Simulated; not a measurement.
According to PBEsol (plane waves, PAW), EuSe in the rock salt structure (Fm-3m) relaxes to a = 5.974 Å. Eu has 6 nearest neighbours from 2.99 Å (octahedral); Se has 6 nearest neighbours from 2.99 Å (octahedral). Its formation energy from the elements is -2081 meV/atom, with no fitted shifts.

Electronic character: metallic (no gap). The magnetic state found is ferromagnetic. The net moment is 3.48 μB per atom.

The bulk modulus is 50.1 GPa. Bader charges are Eu +1.36, Se -1.36 e.

Measured, for comparison: B₀ (GPa) 52.0 [room temperature; as given in arXiv:1003.2039] against 50.1. The calculation is for a static lattice.

The workflow started from an entry of the Crystallography Open Database (COD). Its standing as an ambient phase is unchecked. The cell was relaxed with PBEsol under the symmetry of its start; whether a distortion lowers the energy is not shown. Magnetic state: ferromagnetic, chosen from 3 collinear starts compared on coarse meshes (ties went to the first, and starts can fall back to one state), not a proven ground state. Caveat: open 4f shells can settle in a state that is not the lowest. No Hubbard U is applied. The compound may be a true metal, but semilocal functionals without U, or a wrong spin order, can also close a gap. The references are the lowest solids computed at this level, not always the standard phases. Scalar-relativistic: spin–orbit coupling is off unless named, which matters more the heavier the elements.

Potentials: the later of the program's two PAW sets.
